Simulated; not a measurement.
How well does each level of theory give the bulk modulus of rock-salt TiN?

Reference value: 288 GPa (measured, temperature not stated, not corrected to a static lattice; as tabulated in Krasnenko and Brik (2013), arXiv:1306.3139).

```
level (code)     value (GPa)  cell (Å³/atom)
---------------  -----------  --------------
LDA             320            9.08
PBE             277            9.58
r²SCAN            …            9.48
HSE06           312            9.31
PBE0            314            9.30
```

Question: Some entries are withheld; supply them.

Answer: 
- r²SCAN, value (GPa): 295

Differences against the reference: LDA +11.1 %, PBE -3.8 %, r²SCAN +2.4 %, HSE06 +8.3 %, PBE0 +9.0 %.

The reference's temperature isn't stated, so close values are not ranked against it.

The reference has no zero-point or thermal correction, while the calculations are for a static lattice, so the differences are not the levels' errors alone. A static lattice is as a rule stiffer than a warm one, by over a tenth in soft solids.  HSE06, PBE0: the run has no spin polarisation, so it can have missed a magnetic state. Each level is taken at its own relaxed cell. Cutoffs and k meshes differ between the levels. The program's density-functional and Hartree–Fock values are scalar-relativistic unless marked +SOC, with PAW data made under PBE.

Differences are worked out from the printed values.
